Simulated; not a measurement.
# SiNH₃ (triplet): one geometry, many settings at distance N1–H4 along a hydrogen transfer = 1.223 Å

What do other methods and options give for SiNH₃ (triplet) at this geometry, and how long do they take?

Method: the settings change from run to run; program: unnamed code, Gaussian basis.

8 further runs of the same task are left out: 2 for a mislabelled method, 3 that didn't finish, 3 set aside as unsound or not needed.

**1. The geometry**

The geometry derives from fragments relaxed apart (PBE0/def2-TZVP) and kept rigid, so it is no stationary point. A hydrogen atom is moved between rigid fragments.

5 atoms, charge 0, spin multiplicity 3.

Atoms are counted from 1 here; the program's logs count them from 0.

Bond lengths: N1–H2 1.012 Å, N1–H3 1.012 Å, N1–H4 1.223 Å, H4–Si5 1.598 Å. Angles: H2–N1–H3 107.1°, H2–N1–H4 107.1°, H3–N1–H4 107.1°, N1–H4–Si5 180.0°.

**2. BCCD on UHF/STO-3G**

in.yaml reads:

```yaml
crystal:
  periodic: [false, false, false]
  atoms:
    - {symbol: N, position_ang: [-1.770161, -0.012635, -0.019666]}
    - {symbol: H, position_ang: [-2.067441, 0.955198, -0.019665]}
    - {symbol: H, position_ang: [-2.067440, -0.414934, 0.860594]}
    - {symbol: H, position_ang: [-0.547161, -0.012635, -0.019666]}
    - {symbol: Si, position_ang: [1.050839, -0.012634, -0.019666]}
basis:
  gaussian: {orbitals: STO-3G}
magnetization: {spin_polarized: true, initial_magnetization: 2}
correlation: {method: bccd, electrons: outside_noble_gas}
scf: {lower_state_search: light}
```

Run with:

```sh
$ dft run in.yaml --threads 1 --pin off --events-out ev --progress --plain --max-ram 2393MiB
```

Standard output, cut to the lines that bear on the results:

```text
Functional definition: HF
  name "HF"
  cite "Fock, Z. Phys. 61, 126 (1930) doi:10.1007/BF01340294"
  parent pbe
[...]
196 factors; integrals over basis functions are off by at most 3.4e-5 eV
[...]
mean field -9275.68797234 eV, -340.8752456964 hartree, gradient 2.1e-6 eV, S^2 2.022750; 13 other end points of the search recorded, 0 dependent functions left out
determinant -9275.68797234 eV, -340.8752456964 hartree, with singles and doubles -9278.05843598 eV, -340.9623586284 hartree
determinant -9275.67105383 eV, -340.8746239525 hartree, with singles and doubles -9278.03966356 eV, -340.9616687547 hartree
determinant -9275.37478444 eV, -340.8637362535 hartree, with singles and doubles -9277.91737828 eV, -340.9571748534 hartree
determinant -9275.35751737 eV, -340.8631017002 hartree, with singles and doubles -9277.93878364 eV, -340.9579614861 hartree
determinant -9275.68797234 eV, -340.8752456964 hartree, with singles and doubles -9278.05849585 eV, -340.9623608285 hartree
determinant -9275.67105383 eV, -340.8746239525 hartree, with singles and doubles -9278.03947444 eV, -340.9616618048 hartree
determinant -9275.37478444 eV, -340.8637362535 hartree, with singles and doubles -9277.91977407 eV, -340.9572628971 hartree
determinant -9275.35751737 eV, -340.8631017002 hartree, with singles and doubles -9277.92038973 eV, -340.9572855224 hartree
6 core orbitals not correlated: weight in the atoms' cores, before any rotation towards them, 1.000 or more for the frozen orbitals, at most 0.000 for the correlated occupied ones
reference -9275.68797234 eV, -340.8752456964 hartree; 7, 5 occupied and 4, 6 virtual orbitals, 196 factors
second order -1.63899737 eV of doubles, -0.00000000 eV of singles
cycle   1  -2.36931194 eV  change    1.2e-3 eV  update   3.1e-3
[...]
cycle   9  -2.36795948 eV  change    5.5e-7 eV  update   1.0e-5
Total energy: -9278.05593182 eV, -340.9622666022 hartree
```

Run time: 0.75 s. Hardware: 1 thread of Arm Neoverse V1, shared host.

From the report: ⟨S²⟩ of the determinant 2.023 (pure triplet: 2.00); correlation -2.3680 eV; largest double amplitude 0.07.

**3. BCCD/6-31G**

Changes to in.yaml since step 2:

```diff
@@ -9,5 +9,5 @@
 basis:
-  gaussian: {orbitals: STO-3G}
-magnetization: {spin_polarized: true, initial_magnetization: 2}
+  gaussian: {orbitals: 6-31G}
+magnetization: {spin_polarized: false, initial_magnetization: 2}
+hamiltonian: {xc: {name: PBE}}
 correlation: {method: bccd, electrons: outside_noble_gas}
-scf: {lower_state_search: light}
```

Same command.

Standard output, cut to the lines that bear on the results:

```text
Functional definition: PBE
  name "PBE"
  cite "Perdew, Burke & Ernzerhof, Phys. Rev. Lett. 77, 3865 (1996) doi:10.1103/PhysRevLett.77.3865"
  parent pbe
[...]
368 factors; integrals over basis functions are off by at most 2.4e-4 eV
[...]
mean field -9404.75459353 eV, -345.6183565407 hartree, gradient 1.2e-6 eV, S^2 2.000000; 10 other end points of the search recorded, 0 dependent functions left out
[...]
6 core orbitals not correlated: weight in the atoms' cores, before any rotation towards them, 1.000 or more for the frozen orbitals, at most 0.000 for the correlated occupied ones
reference -9385.07460501 eV, -344.8951303019 hartree; 7, 5 occupied and 15, 17 virtual orbitals, 368 factors
second order -4.44657996 eV of doubles, -0.32741574 eV of singles
cycle   1  -4.79556031 eV  change   -2.6e-2 eV  update   8.9e-2
[...]
cycle  22  -5.19938055 eV  change   -4.6e-6 eV  update   8.5e-6
Total energy: -9390.27398556 eV, -345.0862040129 hartree
```

It took 7.5 s on 1 thread of Arm Neoverse V1, shared host.

From the report: correlation -5.1994 eV; largest double amplitude 0.09.

**4. CCSD(T)/cc-pVDZ**

Changes to in.yaml since step 3:

```diff
@@ -9,5 +9,6 @@
 basis:
-  gaussian: {orbitals: 6-31G}
-magnetization: {spin_polarized: false, initial_magnetization: 2}
-hamiltonian: {xc: {name: PBE}}
-correlation: {method: bccd, electrons: outside_noble_gas}
+  gaussian: {orbitals: cc-pVDZ}
+magnetization: {spin_polarized: true, initial_magnetization: 2}
+hamiltonian: {xc: {name: PBE0}}
+correlation: {method: ccsd_t, electrons: outside_noble_gas}
+output: {forces: true}
```

Same command.

Standard output, cut to the lines that bear on the results:

```text
Functional definition: PBE0
  name "PBE0"
  cite "Adamo & Barone, J. Chem. Phys. 110, 6158 (1999) doi:10.1063/1.478522"
  cite "Perdew, Burke & Ernzerhof, Phys. Rev. Lett. 77, 3865 (1996) doi:10.1103/PhysRevLett.77.3865"
  parent pbe
[...]
451 factors; integrals over basis functions are off by at most 1.1e-3 eV
[...]
mean field -9406.87349323 eV, -345.6962246682 hartree, gradient 8.6e-6 eV, S^2 2.011357; 6 other end points of the search recorded, 0 dependent functions left out
6 core orbitals not correlated: weight in the atoms' cores, before any rotation towards them, 1.000 or more for the frozen orbitals, at most 0.000 for the correlated occupied ones
reference -9387.09076797 eV, -344.9692229243 hartree; 7, 5 occupied and 34, 36 virtual orbitals, 451 factors
second order -7.11365644 eV of doubles, -0.17391304 eV of singles
cycle   1  -7.60174059 eV  change   -3.2e-1 eV  update   7.7e-2
[...]
cycle  26  -7.93929935 eV  change    4.6e-9 eV  update   7.9e-8
perturbative correction -0.24702375 eV, -0.0090779553 hartree
[...]
Total energy: -9395.27709106 eV, -345.2700647491 hartree
Atom 0 at    -1.770161    -0.012635    -0.019666 Å, force     2.848968    -0.837834    -1.304099 eV/Å
Atom 1 at    -2.067441     0.955198    -0.019665 Å, force     0.266541     0.847882     0.206556 eV/Å
Atom 2 at    -2.067440    -0.414934     0.860594 Å, force     0.266541    -0.164573     0.857021 eV/Å
Atom 3 at    -0.547161    -0.012635    -0.019666 Å, force    -5.878296     0.051341     0.079917 eV/Å
Atom 4 at     1.050839    -0.012634    -0.019666 Å, force     2.496246     0.103184     0.160605 eV/Å
Dipole moment:    -0.274054     0.164197     0.255575 e Å
```

Wall time 14 s (1 thread of Arm Neoverse V1, shared host).

From the report: ⟨S²⟩ of the determinant 2.011 (pure triplet: 2.00); correlation -8.1863 eV; T1 0.028; largest double amplitude 0.08. The orbitals are Kohn-Sham ones, so correlation energy and T1 don't compare with those on Hartree-Fock orbitals.

**5. The runs in one table**

Where basis and cores are those of an earlier UCCSDT(Q)/cc-pVDZ run (-9395.3644 eV), and the state is the same kind, the miss against it is given.

```csv
level,correlated,functions,energy (eV),from UCCSDT(Q) (meV),time
BCCD on UHF/STO-3G,outside noble gas,17,-9278.0559,,0.75 s
BCCD/6-31G (on PBE orbitals),outside noble gas,28,-9390.2740,,7.5 s
CCSD(T)/cc-pVDZ (on PBE0 orbitals),outside noble gas,47,-9395.2771,87.3,14 s
```

**6. Results**

| quantity | value |
| --- | --- |
| runs | 3 |
| quickest | BCCD on UHF/STO-3G, 0.75 s |
| slowest | CCSD(T)/cc-pVDZ (on PBE0 orbitals), 14 s |

In words: Total energies in different bases, with other cores or another treatment of relativity can't be set against each other. CCSD(T)/cc-pVDZ (on PBE0 orbitals) took 18 times as long as BCCD on UHF/STO-3G; the jobs differ in more than the method. Cores frozen from Kohn-Sham orbitals shift the total energy.
